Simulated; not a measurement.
# CHBSi+ (doublet): one geometry, many settings

Aim: run CHBSi+ (doublet) at one geometry under a spread of methods and options, and see what each costs and gives.

The runs use an electronic-structure code, Gaussian basis; the settings change from run to run.

13 further runs of the same task are left out: 4 that didn't finish, 9 set aside as unsound or not needed. Runs told in other sessions of the task aren't counted.

## 1. The system

The geometry is a PBE0/def2-TZVP stationary point (not a proven minimum) of the parent state, kept for this charge and spin.

4 atoms, charge 1, spin multiplicity 2.

Atoms are counted from 1 here; the program's logs count them from 0.

Bond lengths: B1–C2 1.363 Å, B1–H4 1.175 Å, C2–Si3 1.675 Å. Angles: C2–B1–H4 180.0°, B1–C2–Si3 180.0°.

Coordinates:

```
B     0.0000    0.0000    0.8065
C     0.0000    0.0000   -0.5561
Si    0.0000    0.0000   -2.2314
H     0.0000    0.0000    1.9810
```

## 2. NEVPT4(SD)(1,2)/STO-3G

Input file in.yaml:

```yaml
crystal:
  periodic: [false, false, false]
  atoms:
    - {symbol: B, position_ang: [0.000000, 0.000000, 0.806500]}
    - {symbol: C, position_ang: [0.000000, 0.000000, -0.556100]}
    - {symbol: Si, position_ang: [0.000000, 0.000000, -2.231400]}
    - {symbol: H, position_ang: [0.000000, 0.000000, 1.981000]}
basis:
  gaussian: {orbitals: STO-3G}
total_charge: 1
magnetization: {spin_polarized: false, initial_magnetization: 1}
correlation: {method: fic_nevpt4_sd, electrons: outside_noble_gas, active_space: {window: {electrons: 1, orbitals: 2}}}
```

The run is started by

```sh
dft run in.yaml --threads 1 --pin off --events-out ev --progress --plain --max-ram 2393MiB
```

The log of the run:

```text
Functional definition: HF
  name "HF"
  cite "Fock, Z. Phys. 61, 126 (1930) doi:10.1007/BF01340294"
  parent pbe
  exchange = exact_x
  correlation = 0
235 factors; integrals over basis functions are off by at most 6.3e-5 eV
mean field evaluation 1: about -9451.0292 eV, gradient 3.6e1 eV
mean field evaluation 2: about -9451.0315 eV, gradient 3.6e1 eV
mean field evaluation 4: about -9458.5314 eV, gradient 1.4e1 eV
mean field evaluation 8: about -9459.4193 eV, gradient 8.5e-2 eV
mean field evaluation 16: about -9451.0292 eV, gradient 3.6e1 eV
mean field evaluation 32: about -9457.2789 eV, gradient 2.6e-6 eV
mean field evaluation 64: about -9451.4935 eV, gradient 3.9e0 eV
mean field evaluation 96: about -9450.9108 eV, gradient 5.1e-2 eV
mean field evaluation 128: about -9457.2789 eV, gradient 2.7e-6 eV
mean field -9459.41901198 eV, -347.6272368660 hartree, gradient 2.8e-6 eV, S^2 0.750000; 9 other end points of the search recorded, 0 dependent functions left out
reference -9459.41901198 eV, -347.6272368660 hartree; 13, 12 occupied and 7, 8 virtual orbitals, 235 factors
state -9459.41901198 eV, -347.6272368660 hartree
state -9459.41901198 eV, -347.6272368660 hartree; corrected -9463.11684550 eV, -347.7631297410 hartree
WARN: 1 active orbitals are nearly empty or full. The corrections depend on them more than the energy does, and are more stable in an active space without them
Total energy: -9463.11684550 eV, -347.7631297410 hartree
```

Run time: 0.69 s. Hardware: 1 thread of Intel Xeon 6975P-C, shared host.

From the report: 1 determinant; active occupations 1.00, 0.00. The report marks this result as in doubt.

## 3. HF (UHF)/6-31G

Input file in.yaml:

```yaml
crystal:
  periodic: [false, false, false]
  atoms:
    - {symbol: B, position_ang: [0.000000, 0.000000, 0.806500]}
    - {symbol: C, position_ang: [0.000000, 0.000000, -0.556100]}
    - {symbol: Si, position_ang: [0.000000, 0.000000, -2.231400]}
    - {symbol: H, position_ang: [0.000000, 0.000000, 1.981000]}
basis:
  gaussian: {orbitals: 6-31G}
total_charge: 1
magnetization: {spin_polarized: true, initial_magnetization: 1}
hamiltonian: {xc: hf}
output: {forces: true, orbitals: {seedname: orbitals}}
```

Same command.

The log of the run, cut to the lines that bear on the results:

```text
Functional definition: HF
  name "HF"
  cite "Fock, Z. Phys. 61, 126 (1930) doi:10.1007/BF01340294"
  parent pbe
[...]
425 factors; integrals over basis functions are off by at most 2.1e-4 eV
[...]
mean field -9567.93083593 eV, -351.6149728440 hartree, gradient 6.5e-6 eV, S^2 0.756857; 3 other end points of the search recorded, 0 dependent functions left out
[...]
reference -9567.93083593 eV, -351.6149728440 hartree; 13, 12 occupied and 20, 21 virtual orbitals, 425 factors
Total energy: -9567.93083593 eV, -351.6149728440 hartree
Atom 0 at     0.000000     0.000000     0.806500 Å, force     0.000000     0.000000     3.079065 eV/Å
Atom 1 at     0.000000     0.000000    -0.556100 Å, force    -0.000000    -0.000000     1.241694 eV/Å
Atom 2 at     0.000000     0.000000    -2.231400 Å, force     0.000000     0.000000    -3.853434 eV/Å
Atom 3 at     0.000000     0.000000     1.981000 Å, force    -0.000000    -0.000000    -0.467324 eV/Å
Dipole moment:     0.000000     0.000000     0.399025 e Å
```

Wall time 0.6 s (1 thread of Intel Xeon 6975P-C, shared host).

From the report: ⟨S²⟩ of the determinant 0.757 (pure doublet: 0.75).

## 4. CCSD/6-31G*

in.yaml, as its differences from that of step 3:

```diff
@@ -8,6 +8,8 @@
 basis:
-  gaussian: {orbitals: 6-31G}
+  gaussian: {orbitals: "6-31G*"}
 total_charge: 1
-magnetization: {spin_polarized: true, initial_magnetization: 1}
-hamiltonian: {xc: hf}
-output: {forces: true, orbitals: {seedname: orbitals}}
+magnetization: {spin_polarized: false, initial_magnetization: 1}
+hamiltonian: {xc: {name: PBE0}}
+correlation: {method: ccsd, electrons: all}
+accuracy: high
+output: {forces: true}
```

The command is unchanged.

The log of the run, cut to the lines that bear on the results:

```text
Functional definition: PBE0
  name "PBE0"
  cite "Adamo & Barone, J. Chem. Phys. 110, 6158 (1999) doi:10.1063/1.478522"
  cite "Perdew, Burke & Ernzerhof, Phys. Rev. Lett. 77, 3865 (1996) doi:10.1103/PhysRevLett.77.3865"
  parent pbe
[...]
958 factors; integrals over basis functions are off by at most 3.6e-9 eV
[...]
mean field -9588.41346941 eV, -352.3676957409 hartree, gradient 1.1e-8 eV, S^2 0.750000; 5 other end points of the search recorded, 0 dependent functions left out
[...]
reference -9568.78847563 eV, -351.6464905215 hartree; 13, 12 occupied and 38, 39 virtual orbitals, 958 factors
second order -6.74631301 eV of doubles, -0.30810039 eV of singles
cycle   1  -7.36529053 eV  change   -3.1e-1 eV  update   7.5e-2
[...]
cycle  24  -7.66810575 eV  change  -6.9e-10 eV  update   3.0e-9
[...]
Total energy: -9576.45658138 eV, -351.9282882103 hartree
Atom 0 at     0.000000     0.000000     0.806500 Å, force    -0.000000     0.000000     2.600401 eV/Å
Atom 1 at     0.000000     0.000000    -0.556100 Å, force     0.000000    -0.000000     0.438652 eV/Å
Atom 2 at     0.000000     0.000000    -2.231400 Å, force     0.000000     0.000000    -3.025717 eV/Å
Atom 3 at     0.000000     0.000000     1.981000 Å, force     0.000000    -0.000000    -0.013336 eV/Å
Dipole moment:    -0.000000     0.000000     0.287750 e Å
```

It took 25 s on 1 thread of Intel Xeon 6975P-C, shared host; peak memory 0.41 GiB.

From the report: correlation -7.6681 eV; T1 0.009; largest double amplitude 0.07. The orbitals are Kohn-Sham ones, so correlation energy and T1 don't compare with those on Hartree-Fock orbitals.

## 5. BCCD on UHF/cc-pVDZ

Input file in.yaml:

```yaml
crystal:
  periodic: [false, false, false]
  atoms:
    - {symbol: B, position_ang: [0.000000, 0.000000, 0.806500]}
    - {symbol: C, position_ang: [0.000000, 0.000000, -0.556100]}
    - {symbol: Si, position_ang: [0.000000, 0.000000, -2.231400]}
    - {symbol: H, position_ang: [0.000000, 0.000000, 1.981000]}
basis:
  gaussian: {orbitals: cc-pVDZ}
total_charge: 1
magnetization: {spin_polarized: true, initial_magnetization: 1}
correlation: {method: bccd, electrons: valence}
output: {forces: true}
```

The command is unchanged.

The log of the run, cut to the lines that bear on the results:

```text
Functional definition: HF
  name "HF"
  cite "Fock, Z. Phys. 61, 126 (1930) doi:10.1007/BF01340294"
  parent pbe
[...]
495 factors; integrals over basis functions are off by at most 1.2e-3 eV
[...]
mean field -9569.64560934 eV, -351.6779896046 hartree, gradient 2.0e-6 eV, S^2 0.756620; 16 other end points of the search recorded, 0 dependent functions left out
determinant -9569.64560934 eV, -351.6779896046 hartree, with singles and doubles -9576.52385347 eV, -351.9307604141 hartree
determinant -9568.41036888 eV, -351.6325953548 hartree, with singles and doubles -9575.61889012 eV, -351.8975036242 hartree
determinant -9566.76140492 eV, -351.5719970469 hartree, with singles and doubles -9572.93004045 eV, -351.7986902216 hartree
determinant -9566.41334820 eV, -351.5592061984 hartree, with singles and doubles -9572.61172665 eV, -351.7869924051 hartree
7 core orbitals not correlated: weight in the atoms' cores, before any rotation towards them, 1.000 or more for the frozen orbitals, at most 0.000 for the correlated occupied ones
reference -9569.64560934 eV, -351.6779896046 hartree; 6, 5 occupied and 38, 39 virtual orbitals, 495 factors
second order -5.87057719 eV of doubles, -0.00000000 eV of singles
cycle   1  -6.86725811 eV  change    1.1e-2 eV  update   5.9e-3
[...]
cycle  14  -6.86739925 eV  change    6.3e-9 eV  update   5.6e-8
[...]
Total energy: -9576.51300859 eV, -351.9303618722 hartree
Atom 0 at     0.000000     0.000000     0.806500 Å, force    -0.000000     0.000000     3.259696 eV/Å
Atom 1 at     0.000000     0.000000    -0.556100 Å, force    -0.000000     0.000000     0.273301 eV/Å
Atom 2 at     0.000000     0.000000    -2.231400 Å, force     0.000000    -0.000000    -3.758910 eV/Å
Atom 3 at     0.000000     0.000000     1.981000 Å, force     0.000000     0.000000     0.225913 eV/Å
Dipole moment:     0.000000     0.000000     0.286673 e Å
```

Wall time 9 s (1 thread of Intel Xeon 6975P-C, shared host).

From the report: ⟨S²⟩ of the determinant 0.757 (pure doublet: 0.75); correlation -6.8674 eV; largest double amplitude 0.07.

## 6. BCCD(T) on UHF/cc-pVDZ

in.yaml, as its differences from that of step 5:

```diff
@@ -11,3 +11,3 @@
 magnetization: {spin_polarized: true, initial_magnetization: 1}
-correlation: {method: bccd, electrons: valence}
+correlation: {method: bccd_t, electrons: outside_noble_gas, diis_vectors: 2}
 output: {forces: true}
```

Same command.

The log of the run, cut to the lines that bear on the results:

```text
Functional definition: HF
  name "HF"
  cite "Fock, Z. Phys. 61, 126 (1930) doi:10.1007/BF01340294"
  parent pbe
[...]
495 factors; integrals over basis functions are off by at most 1.2e-3 eV
[...]
mean field -9569.64560934 eV, -351.6779896046 hartree, gradient 2.0e-6 eV, S^2 0.756620; 16 other end points of the search recorded, 0 dependent functions left out
determinant -9569.64560934 eV, -351.6779896046 hartree, with singles and doubles -9576.52385347 eV, -351.9307604141 hartree
determinant -9568.41036888 eV, -351.6325953548 hartree, with singles and doubles -9575.61889012 eV, -351.8975036242 hartree
determinant -9566.76140492 eV, -351.5719970469 hartree, with singles and doubles -9572.93004045 eV, -351.7986902216 hartree
determinant -9566.41334820 eV, -351.5592061984 hartree, with singles and doubles -9572.61172665 eV, -351.7869924051 hartree
7 core orbitals not correlated: weight in the atoms' cores, before any rotation towards them, 1.000 or more for the frozen orbitals, at most 0.000 for the correlated occupied ones
reference -9569.64560934 eV, -351.6779896046 hartree; 6, 5 occupied and 38, 39 virtual orbitals, 495 factors
second order -5.87057719 eV of doubles, -0.00000000 eV of singles
cycle   1  -6.86725811 eV  change    1.1e-2 eV  update   5.9e-3
[...]
cycle  16  -6.86739927 eV  change   -1.7e-8 eV  update   8.3e-8
perturbative correction -0.28442986 eV, -0.0104526045 hartree
[...]
Total energy: -9576.79743847 eV, -351.9408144773 hartree
Atom 0 at     0.000000     0.000000     0.806500 Å, force    -0.000000     0.000000     3.468397 eV/Å
Atom 1 at     0.000000     0.000000    -0.556100 Å, force    -0.000000    -0.000000     0.225476 eV/Å
Atom 2 at     0.000000     0.000000    -2.231400 Å, force     0.000000     0.000000    -3.955228 eV/Å
Atom 3 at     0.000000     0.000000     1.981000 Å, force     0.000000    -0.000000     0.261354 eV/Å
Dipole moment:     0.000000    -0.000000     0.292897 e Å
```

Wall time 11 s (1 thread of Intel Xeon 6975P-C, shared host).

From the report: ⟨S²⟩ of the determinant 0.757 (pure doublet: 0.75); correlation -7.1518 eV; largest double amplitude 0.07.

## 7. The runs in one table

Where basis and cores are those of an earlier UCCSDT(Q)/cc-pVDZ run (-9576.8574 eV), and the records show the same count of frozen orbitals and kind of state, the miss against it is given; a blank cell means that this couldn't be shown. † marks a result that the program doubts.

| level | correlated | functions | energy (eV) | from UCCSDT(Q) (meV) | time |
| --- | --- | --- | --- | --- | --- |
| NEVPT4(SD)(1,2)/STO-3G † | outside noble gas | 20 | -9463.1168 |  | 0.69 s |
| HF (UHF)/6-31G |  | 33 | -9567.9308 |  | 0.6 s |
| CCSD/6-31G* (on PBE0 orbitals) | all | 51 | -9576.4566 |  | 25 s |
| BCCD on UHF/cc-pVDZ | valence | 51 | -9576.5130 | 344.4 | 9 s |
| BCCD(T) on UHF/cc-pVDZ | outside noble gas | 51 | -9576.7974 | 59.9 | 11 s |

## 8. Summary of results

| quantity | value |
| --- | --- |
| runs | 5 |
| quickest | HF (UHF)/6-31G, 0.6 s |
| slowest | CCSD/6-31G* (on PBE0 orbitals), 25 s |

Total energies in different bases, with other cores or another treatment of relativity can't be set against each other. CCSD/6-31G* (on PBE0 orbitals) took 41 times as long as HF (UHF)/6-31G; the jobs differ in more than the method. Among the correlated runs with a miss given, it spans +60 to +344 meV.
